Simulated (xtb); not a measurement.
Job for xtb: GFN2-xTB on NaF, 2S+1 = 1, a spin state set in the input, which need not be the lowest, a point of a bond scan (R = 1.930 Å).

```
$ xtb mol.xyz --gfn 2 --sp --chrg 0 --uhf 0
2

F      0.00000000     0.00000000     0.00000000
Na     0.00000000     0.00000000     1.93038900
```

It printed:

```
[...]
           -------------------------------------------------
          |                Calculation Setup                |
           -------------------------------------------------



           -------------------------------------------------
          |                 G F N 2 - x T B                 |
           -------------------------------------------------

        Reference                      10.1021/acs.jctc.8b01176
      * Hamiltonian:
        H0-scaling (s, p, d)           1.850000    2.230000    2.230000
        zeta-weighting                 0.500000
      * Dispersion:
        s8                             2.700000
        a1                             0.520000
        a2                             5.000000
        s9                             5.000000
      * Repulsion:
        kExp                           1.500000    1.000000
        rExp                           1.000000
      * Coulomb:
        alpha                          2.000000
        third order                    shell-resolved
        anisotropic                    true
        a3                             3.000000
        a5                             4.000000
        cn-shift                       1.200000
        cn-exp                         4.000000
        max-rad                        5.000000


          ...................................................
          :                      SETUP                      :
          :.................................................:
          :  # basis functions                   8          :
          :  # atomic orbitals                   8          :
          :  # shells                            4          :
          :  # electrons                         8          :
          :  max. iterations                   250          :
          :  Hamiltonian                  GFN2-xTB          :
          :  restarted?                      false          :
          :  GBSA solvation                  false          :
          :  PC potential                    false          :
          :  electronic temp.          300.0000000     K    :
          :  accuracy                    1.0000000          :
          :  -> integral cutoff          0.2500000E+02      :
          :  -> integral neglect         0.1000000E-07      :
          :  -> SCF convergence          0.1000000E-05 Eh   :
          :  -> wf. convergence          0.1000000E-03 e    :
          :  Broyden damping             0.4000000          :
          :  net charge                          0          :
          :  unpaired electrons                  0          :
          ...................................................

 iter      E             dE          RMSdq      gap      omega  full diag
   1     -4.9997195 -0.499972E+01  0.123E+01    2.16       0.0  T
   2     -5.0015594 -0.183989E-02  0.764E+00    1.63       1.0  T
   3     -5.0015221  0.372839E-04  0.549E-01    2.01       1.0  T
   4     -5.0018680 -0.345910E-03  0.181E-01    1.81       1.0  T
   5     -5.0018688 -0.761497E-06  0.142E-01    1.81       1.0  T
   6     -5.0018693 -0.495084E-06  0.145E-02    1.82       4.9  T
   7     -5.0018693 -0.503835E-08  0.338E-03    1.82      20.9  T
   8     -5.0018693 -0.406590E-08  0.448E-04    1.82     157.8  T
   9     -5.0018693 -0.934604E-10  0.214E-04    1.82     331.0  T

   *** convergence criteria satisfied after 9 iterations ***

         #    Occupation            Energy/Eh            Energy/eV
      -------------------------------------------------------------
         1        2.0000           -0.6280739             -17.0908
         2        2.0000           -0.3526438              -9.5959
         3        2.0000           -0.3502380              -9.5305
         4        2.0000           -0.3502380              -9.5305 (HOMO)
         5                         -0.2834550              -7.7132 (LUMO)
         6                         -0.0966449              -2.6298
         7                         -0.0966449              -2.6298
         8                          0.0852662               2.3202
      -------------------------------------------------------------
                  HL-Gap            0.0667830 Eh            1.8173 eV
             Fermi-level           -0.3165947 Eh           -8.6150 eV

 SCC (total)                   0 d,  0 h,  0 min,  0.002 sec
 SCC setup                      ...        0 min,  0.000 sec (  6.097%)
 Dispersion                     ...        0 min,  0.000 sec (  1.531%)
 classical contributions        ...        0 min,  0.000 sec (  0.892%)
 integral evaluation            ...        0 min,  0.000 sec (  9.266%)
 iterations                     ...        0 min,  0.001 sec ( 59.653%)
 molecular gradient             ...        0 min,  0.000 sec ( 14.751%)
 printout                       ...        0 min,  0.000 sec (  7.153%)

         :::::::::::::::::::::::::::::::::::::::::::::::::::::
         ::                     SUMMARY                     ::
         :::::::::::::::::::::::::::::::::::::::::::::::::::::
         :: total energy              -4.999110046003 Eh    ::
         :: gradient norm              0.026932677444 Eh/a0 ::
         :: HOMO-LUMO gap              1.817258336869 eV    ::
         ::.................................................::
         :: SCC energy                -5.001869274940 Eh    ::
         :: -> isotropic ES            0.118898530546 Eh    ::
         :: -> anisotropic ES          0.006164566840 Eh    ::
         :: -> anisotropic XC          0.000243853279 Eh    ::
         :: -> dispersion             -0.000192381494 Eh    ::
         :: repulsion energy           0.002759228937 Eh    ::
         :: add. restraining           0.000000000000 Eh    ::
         :: total charge               0.000000000000 e     ::
         :::::::::::::::::::::::::::::::::::::::::::::::::::::

           -------------------------------------------------
          |                Property Printout                |
           -------------------------------------------------

    * Orbital Energies and Occupations

         #    Occupation            Energy/Eh            Energy/eV
      -------------------------------------------------------------
         1        2.0000           -0.6280739             -17.0908
         2        2.0000           -0.3526438              -9.5959
         3        2.0000           -0.3502380              -9.5305
         4        2.0000           -0.3502380              -9.5305 (HOMO)
         5                         -0.2834550              -7.7132 (LUMO)
         6                         -0.0966449              -2.6298
         7                         -0.0966449              -2.6298
         8                          0.0852662               2.3202
      -------------------------------------------------------------
                  HL-Gap            0.0667830 Eh            1.8173 eV
             Fermi-level           -0.3165947 Eh           -8.6150 eV

     #   Z          covCN         q      C6AA      α(0)
     1   9 F        0.598    -0.673    17.555     4.942
     2  11 Na       0.598     0.673   155.786    45.412

 Mol. C6AA /au·bohr⁶  :        229.335277
 Mol. C8AA /au·bohr⁸  :      23213.529409
 Mol. α(0) /au        :         50.353548


Wiberg/Mayer (AO) data.
largest (>0.10) Wiberg bond orders for each atom

 ---------------------------------------------------------------------------
     #   Z sym  total        # sym  WBO       # sym  WBO       # sym  WBO
 ---------------------------------------------------------------------------
     1   9 F    0.607 --     2 Na   0.607
     2  11 Na   0.607 --     1 F    0.607
 ---------------------------------------------------------------------------

Topologies differ in total number of bonds
Note: The following floating-point exceptions are signalling: IEEE_DENORMAL
normal termination of xtb
Writing topology from bond orders to xtbtopo.mol

molecular dipole:
                 x           y           z       tot (Debye)
 q only:        0.000       0.000       2.457
   full:       -0.000      -0.000       2.992       7.605
molecular quadrupole (traceless):
                xx          xy          yy          xz          yz          zz
 q only:       -4.481       0.000      -4.481       0.000       0.000       8.962
  q+dip:       -6.219       0.000      -6.219      -0.000      -0.000      12.437
   full:       -5.573       0.000      -5.573       0.000      -0.000      11.147


           -------------------------------------------------
          | TOTAL ENERGY               -4.999110046003 Eh   |
          | GRADIENT NORM               0.026932677444 Eh/α |
          | HOMO-LUMO GAP               1.817258336869 eV   |
           -------------------------------------------------

------------------------------------------------------------------------
------------------------------------------------------------------------
 total:
 SCF:
```

The run finished.

Cost: about 0.04 core-seconds (a rough figure).
